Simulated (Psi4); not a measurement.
# CAM-B3LYP/def2-TZVPP run of CHFO (formyl fluoride)

What is the vertical singlet–triplet gap of CHFO (formyl fluoride) at CAM-B3LYP/def2-TZVPP? 

The calculation is run with Psi4 1.11.

2 further runs of the same task are left out: 2 set aside as unsound or not needed.

**What was measured.**

NIST CCCBDB quotes, for the gas: dipole moment 2.02 D.

The runs below are set against these values where they give the same quantity.

### Step 1. Starting point

The species is CHFO (4 atoms), meant as a singlet with charge 0. SMILES: `O=CF`. The shape is that of a PBE0-D4/def2-TZVP optimisation.

Bond lengths: O1–C2 1.174 Å, C2–F3 1.336 Å, C2–H4 1.097 Å. Angles: O1–C2–F3 122.9°, O1–C2–H4 127.8°, F3–C2–H4 109.3°.

### Step 2. The energy at CAM-B3LYP/def2-TZVPP

The input, job.py:

```python
import psi4

psi4.set_memory(2200000000)
psi4.set_num_threads(1)
psi4.set_output_file('output.dat', False)

geom = psi4.geometry("""
0 1
O     -1.68060903     0.38017510     1.56420190
C     -0.08768329     0.12759431     0.04085588
F      1.10586773    -2.06322188    -0.34359000
H      0.66242460     1.55547137    -1.26148667
units au
symmetry c1
""")

options = {'puream': True, 'e_convergence': 1e-09, 'd_convergence': 1e-08, 'scf_type': 'pk', 'dft_radial_points': 99, 'dft_spherical_points': 590}
psi4.set_options(options)

E, wfn = psi4.energy("cam-b3lyp/def2-TZVPP", molecule=geom, return_wfn=True)
print(f'cam-b3lyp/def2-TZVPP energy: {E:.10f} Eh')
for k, v in sorted(psi4.core.scalar_variables().items()):
    print(f'{k:45s} {v:18.10f}')
```

Run with:

```
$ python job.py
```

output.dat:

```text
Psi4 1.11 release

   => Loading Basis Set <=

    Name: DEF2-TZVPP
    Role: ORBITAL
    Keyword: BASIS

         ---------------------------------------------------------
                                   SCF
                              RKS Reference
                        1 Threads,   2098 MiB Core
         ---------------------------------------------------------

  ==> Geometry <==

    Molecular point group: c1
    Full point group: C1

    Geometry (in Bohr), charge = 0, multiplicity = 1:

       Center              X                  Y                   Z               Mass
    ------------   -----------------  -----------------  -----------------  -----------------
         O           -1.550277375713     1.005541005095     1.195241367536    15.994914619570
         C            0.042648364287     0.752960215095    -0.328104652464    12.000000000000
         F            1.236199384287    -1.437855974905    -0.712550532464    18.998403162730
         H            0.792756254287     2.180837275095    -1.630447202464     1.007825032230

  Running in c1 symmetry.

  Rotational constants: A =      3.07776  B =      0.39583  C =      0.35072 [cm^-1]
  Rotational constants: A =  92268.87869  B =  11866.67139  C =  10514.41570 [MHz]
  Nuclear repulsion =   67.665503844173571

  Charge       = 0
  Multiplicity = 1
  Electrons    = 24
  Nalpha       = 12
  Nbeta        = 12

  ==> Algorithm <==

  SCF Algorithm Type is PK.
  DIIS enabled.
  MOM disabled.
  Fractional occupation disabled.
  Guess Type is SAD.
  Energy threshold   = 1.00e-09
  Density threshold  = 1.00e-08
  Integral threshold = 1.00e-12

  ==> Primary Basis <==

  Basis Set: DEF2-TZVPP
    Blend: DEF2-TZVPP
    Number of shells: 39
    Number of basis functions: 107
    Number of Cartesian functions: 123
    Spherical Harmonics?: true
    Max angular momentum: 3

  ==> DFT Potential <==

   => LibXC <=

    Version 7.1.2

   => Composite Functional: CAM-B3LYP <=

    CAM-B3LYP Hyb-GGA Exchange-Correlation Functional

    Deriv               =              1
    GGA                 =           TRUE
    Meta                =          FALSE

    Exchange Hybrid     =           TRUE
    MP2 Hybrid          =          FALSE

   => Exchange Functionals <=

    0.3500         Becke 88 [omega = 0.3300]
    0.4600   Short-range recipe for B88 functional - erf [omega = 0.3300]

   => Exact (HF) Exchange <=

    0.4600            HF,LR [omega = 0.3300]
    0.1900               HF

   => Correlation Functionals <=

    0.1900   Vosko, Wilk & Nusair (VWN5)
    0.8100   Lee, Yang & Parr

   => LibXC Density Thresholds  <==

    XC_HYB_GGA_XC_CAM_B3LYP:  1.00E-14

   => Molecular Quadrature <=

    Radial Scheme          =       TREUTLER
    Pruning Scheme         =           NONE
    Nuclear Scheme         =       TREUTLER

    Blocking Scheme        =         OCTREE
    BS radius alpha        =              1
    Pruning alpha          =              1
    Radial Points          =             99
    Spherical Points       =            590
    Total Points           =         225591
    Total Blocks           =           1702
    Max Points             =            256
    Max Functions          =            105
    Weights Tolerance      =       1.00E-15

  ==> Integral Setup <==

  Using in-core PK algorithm.
   Calculation information:
      Number of atoms:                   4
      Number of AO shells:              39
      Number of primitives:             68
      Number of atomic orbitals:       123
      Number of basis functions:       107

      Integral cutoff                 1.00e-12
      Number of threads:                 1

  Performing in-core PK
  Using 50086593 doubles for integral storage.
  We computed 291994 shell quartets total.
  Whereas there are 304590 unique shell quartets.

  Computing range-separated integrals for PK
  We computed 291994 wK shell quartets total.
  Whereas there are 304590 wK unique shell quartets.

  ==> DiskJK: Disk-Based J/K Matrices <==

    J tasked:                  Yes
    K tasked:                  Yes
    wK tasked:                 Yes
    Omega:               3.300E-01
    Memory [MiB]:             1000
    Schwarz Cutoff:          1E-12

  Cached 50.0% of DFT collocation blocks in 0.298 [GiB].

  Minimum eigenvalue in the overlap matrix is 6.8005894503E-04.
  Reciprocal condition number of the overlap matrix is 1.1462068965E-04.
    Using symmetric orthogonalization.

  ==> Pre-Iterations <==

  SCF Guess: Superposition of Atomic Densities via on-the-fly atomic UHF (no occupation information).

   -------------------------
    Irrep   Nso     Nmo
   -------------------------
     A        107     107
   -------------------------
    Total     107     107
   -------------------------

  ==> Iterations <==

                        Total Energy        Delta E     RMS |[F,P]|

   @RKS iter SAD:  -213.29296865117129   -2.13293e+02   0.00000e+00
   @RKS iter   1:  -213.68139223444112   -3.88424e-01   5.60330e-03 DIIS/ADIIS
   @RKS iter   2:  -213.52668879983887    1.54703e-01   8.35582e-03 DIIS/ADIIS
   @RKS iter   3:  -213.79658596721265   -2.69897e-01   9.94018e-04 DIIS/ADIIS
   @RKS iter   4:  -213.79992508447188   -3.33912e-03   3.60018e-04 DIIS/ADIIS
   @RKS iter   5:  -213.80029739192369   -3.72307e-04   9.85090e-05 DIIS
   @RKS iter   6:  -213.80033759280894   -4.02009e-05   1.89759e-05 DIIS
   @RKS iter   7:  -213.80033965638773   -2.06358e-06   3.83480e-06 DIIS
   @RKS iter   8:  -213.80033983053917   -1.74151e-07   6.28696e-07 DIIS
   @RKS iter   9:  -213.80033983589738   -5.35820e-09   1.42071e-07 DIIS
   @RKS iter  10:  -213.80033983603684   -1.39465e-10   2.50708e-08 DIIS
   @RKS iter  11:  -213.80033983603954   -2.70006e-12   2.07748e-09 DIIS
  Energy and wave function converged.

  ==> Post-Iterations <==

   Electrons on quadrature grid:
      Ntotal   =   23.9999999520 ; deviation = -4.799e-08

    Orbital Energies [Eh]
    ---------------------

    Doubly Occupied:

       1A    -24.801469     2A    -19.241475     3A    -10.431339
       4A     -1.353559     5A     -1.182705     6A     -0.750626
       7A     -0.656038     8A     -0.594298     9A     -0.585124
      10A     -0.501436    11A     -0.471461    12A     -0.406412

    Virtual:

      13A      0.011801    14A      0.098238    15A      0.135405
      16A      0.164649    17A      0.227104    18A      0.292144
      19A      0.323299    20A      0.433476    21A      0.454786
      22A      0.505445    23A      0.533850    24A      0.560104
      25A      0.600793    26A      0.632172    27A      0.680477
      28A      0.724092    29A      0.811462    30A      0.844034
      31A      0.856403    32A      0.953326    33A      0.991417
      34A      1.030445    35A      1.138858    36A      1.305743
      37A      1.394173    38A      1.415227    39A      1.421452
      40A      1.484238    41A      1.658598    42A      1.737558
      43A      1.868894    44A      1.967519    45A      2.025232
      46A      2.150556    47A      2.188281    48A      2.233869
      49A      2.363603    50A      2.396081    51A      2.463048
      52A      2.582430    53A      2.669783    54A      2.764524
      55A      2.853134    56A      2.893100    57A      2.939383
      58A      2.947898    59A      2.975171    60A      3.076438
      61A      3.089539    62A      3.124942    63A      3.286484
      64A      3.350475    65A      3.432911    66A      3.439833
      67A      3.585036    68A      3.685308    69A      3.731399
      70A      3.777847    71A      3.794070    72A      3.907809
      73A      3.941279    74A      4.305753    75A      4.339919
      76A      4.629890    77A      4.777923    78A      4.894427
      79A      5.047095    80A      5.152144    81A      5.242064
      82A      5.295169    83A      5.693128    84A      5.800150
      85A      6.157247    86A      6.366905    87A      6.445477
      88A      6.484102    89A      6.567915    90A      6.780715
      91A      6.867777    92A      6.908309    93A      6.914340
      94A      7.029455    95A      7.073464    96A      7.191574
      97A      7.300306    98A      7.480397    99A      7.888606
     100A      8.361932   101A      8.457975   102A      8.777564
     103A      8.958551   104A      9.013249   105A     23.342206
     106A     43.691614   107A     56.967747

    Final Occupation by Irrep:
              A
    DOCC [    12 ]
    NA   [    12 ]
    NB   [    12 ]

  @RKS Final Energy:  -213.80033983603954

   => Energetics <=

    Nuclear Repulsion Energy =             67.6655038441735712
    One-Electron Energy =                -428.3927526320255765
    Two-Electron Energy =                 165.2519171176036821
    DFT Exchange-Correlation Energy =     -18.3250081657912531
    Empirical Dispersion Energy =           0.0000000000000000
    VV10 Nonlocal Energy =                  0.0000000000000000
    Total Energy =                       -213.8003398360395408

Computation Completed

Properties will be evaluated at   0.000000,   0.000000,   0.000000 [a0]

Properties computed using the SCF density matrix

 Multipole Moments:

 ------------------------------------------------------------------------------------
     Multipole            Electronic (a.u.)      Nuclear  (a.u.)        Total (a.u.)
 ------------------------------------------------------------------------------------

 L = 1.  Multiply by 2.5417464519 to convert [e a0] to [Debye]
 Dipole X            :          0.6601363           -0.2277781            0.4323582
 Dipole Y            :         -1.3851827            1.8022228            0.4170401
 Dipole Z            :         -0.1470224           -0.4500990           -0.5971213
 Magnitude           :                                                    0.8470006

 ------------------------------------------------------------------------------------

	total time  =         27 seconds =       0.45 minutes
```

On the terminal:

```text
cam-b3lyp/def2-TZVPP energy: -213.8003398360 Eh
CURRENT ENERGY                                   -213.8003398360
CURRENT REFERENCE ENERGY                         -213.8003398360
DD SOLVATION ENERGY                                 0.0000000000
DFT FUNCTIONAL TOTAL ENERGY                      -213.8003398360
DFT TOTAL ENERGY                                 -213.8003398360
DFT VV10 ENERGY                                     0.0000000000
DFT XC ENERGY                                     -18.3250081658
GRID ELECTRONS ALPHA                               11.9999999760
GRID ELECTRONS BETA                                11.9999999760
GRID ELECTRONS TOTAL                               23.9999999520
NUCLEAR REPULSION ENERGY                           67.6655038442
ONE-ELECTRON ENERGY                              -428.3927526320
PCM POLARIZATION ENERGY                             0.0000000000
PE ENERGY                                           0.0000000000
SCF ITERATION ENERGY                             -213.8003398360
SCF ITERATIONS                                     11.0000000000
SCF TOTAL ENERGY                                 -213.8003398360
TWO-ELECTRON ENERGY                               165.2519171176
XC GRID RADIAL POINTS                              99.0000000000
XC GRID SPHERICAL POINTS                          590.0000000000
XC GRID TOTAL POINTS                           225591.0000000000
```

Wall time 29 s (1 thread of AMD EPYC 7R43 (Zen 3), shared host); peak memory 0.89 GiB.

[end of part 1 of 2]
